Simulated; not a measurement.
With PBE (plane waves, PAW), InS in the orthorhombic phase (Pnnm; In on 4g, S on 4g) relaxes to a = 4.877 Å, b = 10.688 Å, c = 4.000 Å. In has 3 nearest neighbours from 2.54 Å (trigonal pyramidal); S has 3 nearest neighbours from 2.54 Å (trigonal pyramidal). Against the elements it lies at -0.51 eV/atom, with no fitted shifts.

It is gapped at this level: 1.49 eV (indirect).

Measured, for comparison: gap (eV) 2.09 [optical gap; room temperature; as given in Pallavi Kushwaha, Anuradha Patra, E. Anjali et al., Optical Materials (2013), arXiv:1309.7485] against 1.49 (no spin–orbit coupling). The calculation is for a static lattice.

The first step of the workflow began from a Materials Project structure, measured or hypothetical; the Crystallography Open Database files this formula in space group No. 58, but the cells were not matched. Its standing as an ambient phase is unchecked. The cell was relaxed with PBE under the symmetry of its start; whether a distortion lowers the energy is not shown. The references are the lowest solids computed at this level, not always the standard phases. Spin–orbit coupling is left out wherever it is not named.

Potentials: the later of the program's two PAW sets.
